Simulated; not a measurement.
# PF₅: trial inputs and their diagnosis

3 inputs were typed for PF₅. Each is run as it stands; the log then has to tell whether the result can be used.

The runs use an electronic-structure code, Gaussian basis; the settings change from run to run.

## 1. The molecule

The geometry comes from an earlier relaxation with PBE0-D4 in a triple-zeta def2 set; it is a stationary point.

SMILES `FP(F)(F)(F)F`, 6 atoms, charge 0, spin multiplicity 1.

Atoms are counted from 1 here; the program's logs count them from 0.

Bond lengths: F1–P2 1.542 Å, P2–F3 1.542 Å, P2–F4 1.579 Å, P2–F5 1.542 Å, P2–F6 1.579 Å. Angles: F1–P2–F3 120.0°, F1–P2–F4 90.0°, F1–P2–F5 120.0°, F1–P2–F6 90.0°, F3–P2–F4 90.0°, F3–P2–F5 120.0°, F3–P2–F6 90.0°, F4–P2–F5 90.0°, F4–P2–F6 180.0°, F5–P2–F6 90.0°.

## 2. Attempt 1

in.yaml

```yaml
crystal:
  periodic: [false, false, false]
  atoms:
    - {symbol: F, position_ang: [-0.029724, -1.188604, 0.981755]}
    - {symbol: P, position_ang: [-1.013889, 0.831263, -0.307423]}
    - {symbol: F, position_ang: [-1.313889, 0.531263, -0.607423]}
    - {symbol: F, position_ang: [0.153697, -1.003060, -1.209737]}
    - {symbol: F, position_ang: [1.343607, 0.657354, -0.374339]}
    - {symbol: F, position_ang: [-0.153695, 1.003053, 1.209746]}
basis:
  gaussian: {orbitals: aug-cc-pVDZ, fitting: {mean_field: cc-pVTZ-jkfit}, nuclear_model: gaussian}
hamiltonian: {xc: {name: PBE0-DH}}
output: {forces: true}
```

Command:

```console
$ dft run in.yaml --threads 4 --pin off --events-out ev --progress --plain --max-ram 10444MiB
```

What it wrote (excerpt; [...] marks lines left out):

```text
Functional definition: PBE0-DH
  name "PBE0-DH"
  cite "Brémond & Adamo, J. Chem. Phys. 135, 024106 (2011) doi:10.1063/1.3604569"
  cite "Perdew, Burke & Ernzerhof, Phys. Rev. Lett. 77, 3865 (1996) doi:10.1103/PhysRevLett.77.3865"
[...]
516 factors; integrals over basis functions are off by at most 3.8e-1 eV
[...]
mean field -22483.03489366 eV, -826.2362927935 hartree, gradient 2.6e-6 eV, S^2 0.000000; 6 other end points of the search recorded, 0 dependent functions left out; unrestricted orbitals would lower it
10 core orbitals not correlated: weight in the atoms' cores, before any rotation towards them, 0.989 or more for the frozen orbitals, at most 0.006 for the correlated occupied ones
reference -22483.03492263 eV, -826.2362938581 hartree; 20, 20 occupied and 112, 112 virtual orbitals, 516 factors
second order -45.09470464 eV of doubles, -0.00000000 eV of singles
[...]
Total energy: -22488.67176071 eV, -826.4434438367 hartree
Atom 0 at    -0.029724    -1.188604     0.981755 Å, force    -1.487568    -0.332578    -0.424859 eV/Å
Atom 1 at    -1.013889     0.831263    -0.307423 Å, force  1035.865127  1031.461646  1037.195317 eV/Å
Atom 2 at    -1.313889     0.531263    -0.607423 Å, force -1027.336507 -1035.534289 -1033.060115 eV/Å
Atom 3 at     0.153697    -1.003060    -1.209737 Å, force    -3.314276     1.303514    -0.391060 eV/Å
Atom 4 at     1.343607     0.657354    -0.374339 Å, force    -0.825645     1.607751    -0.841919 eV/Å
Atom 5 at    -0.153695     1.003053     1.209746 Å, force    -2.901131     1.493956    -2.477364 eV/Å
Dipole moment:    -1.950450     0.957764    -0.649434 e Å
```

Run time: 16 s. Hardware: 4 threads of Arm Neoverse V1, shared host.

What is wrong: It ended without an error, which proves nothing about the input. One atom was put on top of another. The shortest distance is 0.52 Å (P2–F3), against 1.54 Å in the relaxed molecule. Its energy is no property of the relaxed molecule. Cure: restore the atom's position.

## 3. Attempt 2

in.yaml

```yaml
crystal:
  periodic: [false, false, false]
  atoms:
    - {symbol: F, position_ang: [-0.027037, -0.839708, 0.591768]}
    - {symbol: P, position_ang: [-0.018378, -0.035625, 0.014490]}
    - {symbol: F, position_ang: [-0.960379, 0.364966, -0.385620]}
    - {symbol: F, position_ang: [0.111502, -0.732321, -0.822456]}
    - {symbol: F, position_ang: [0.919500, 0.379149, -0.251010]}
    - {symbol: F, position_ang: [-0.099739, 0.614314, 0.736708]}
basis:
  gaussian: {orbitals: ANO-RCC-VTZP, final_grid: {core_spheres: 8, valence_spheres: 7, degree: 23}}
hamiltonian: {xc: {name: r2SCAN50}, dispersion: d3bjatm}
accuracy: high
```

Launched as before.

What it wrote (excerpt; [...] marks lines left out):

```text
Functional definition: r2SCAN50
  name "r2SCAN50"
  cite "Bursch, Neugebauer, Ehlert & Grimme, J. Chem. Phys. 156, 134105 (2022) doi:10.1063/5.0086040"
  cite "Furness, Kaplan, Ning, Perdew & Sun, J. Phys. Chem. Lett. 11, 8208 (2020) doi:10.1021/acs.jpclett.0c02405"
  cite "Furness, Kaplan, Ning, Perdew & Sun, J. Phys. Chem. Lett. 11, 9248 (2020) doi:10.1021/acs.jpclett.0c03077"
  parent r2scan
[...]
3622 factors; integrals over basis functions are off by at most 3.1e-9 eV
[...]
mean field -22803.76708772 eV, -838.0229835251 hartree, gradient 3.6e-8 eV, S^2 0.000000; 0 other end points of the search recorded, 0 dependent functions left out
reference -22803.76708888 eV, -838.0229835679 hartree; 30, 30 occupied and 154, 154 virtual orbitals, 3622 factors
Total energy: -22803.79859014 eV, -838.0241412178 hartree
Relativity: scalar
```

Run time: 52 s. Hardware: 4 threads of Arm Neoverse V1, shared host; peak memory 1.1 GiB.

What is wrong: The run converged, but a converged run isn't a right one. The geometry is squeezed well below its size. The shortest distance is 0.98 Å (P2–F6), against 1.54 Å in the relaxed molecule. Its coordinates are also moved off the relaxed structure. Its energy is no property of the relaxed molecule. To mend it, use the relaxed coordinates.

## 4. Attempt 3

in.yaml

```yaml
crystal:
  periodic: [false, false, false]
  atoms:
    - {symbol: F, position_ang: [-0.029724, -1.188604, 0.981755]}
    - {symbol: Xx, position_ang: [0.000004, 0.000004, -0.000001]}
    - {symbol: F, position_ang: [-1.313889, 0.531263, -0.607423]}
    - {symbol: F, position_ang: [0.153697, -1.003060, -1.209737]}
    - {symbol: F, position_ang: [1.343607, 0.657354, -0.374339]}
    - {symbol: F, position_ang: [-0.153695, 1.003053, 1.209746]}
basis:
  gaussian: {orbitals: aug-cc-pVTZ}
hamiltonian: {xc: {name: PBE}}
```

Launched as before.

What it wrote:

```text
Error: YAML parse error: error: line 5 column 16: `Xx` is not an element symbol (H … Og, case-exact)
 --> <input>:5:16
  |
3 |   atoms:
4 |     - {symbol: F, position_ang: [-0.029724, -1.188604, 0.981755]}
5 |     - {symbol: Xx, position_ang: [0.000004, 0.000004, -0.000001]}
  |                ^ `Xx` is not an element symbol (H … Og, case-exact)
6 |     - {symbol: F, position_ang: [-1.313889, 0.531263, -0.607423]}
7 |     - {symbol: F, position_ang: [0.153697, -1.003060, -1.209737]}
  |
```

It took 0.05 s on 4 threads of Arm Neoverse V1, shared host.

**Diagnosis.** Refused before any calculation. An element symbol is wrong. To mend it, correct the symbol.

## 5. How the tries ended

| attempt | level | ended | cause | time |
| --- | --- | --- | --- | --- |
| 1 | PBE0-DH/aug-cc-pVDZ | converged | one atom was put on top of another | 16 s |
| 2 | r2SCAN50/ANO-RCC-VTZP | converged | the geometry is squeezed well below its size | 52 s |
| 3 | PBE/aug-cc-pVTZ | refused | an element symbol is wrong | 0.05 s |

2 converged, 1 refused. A refusal costs next to no computing time. The dangerous case is the input that converges on a wrong geometry, charge, spin, basis or grid: often only a look at the input shows it.
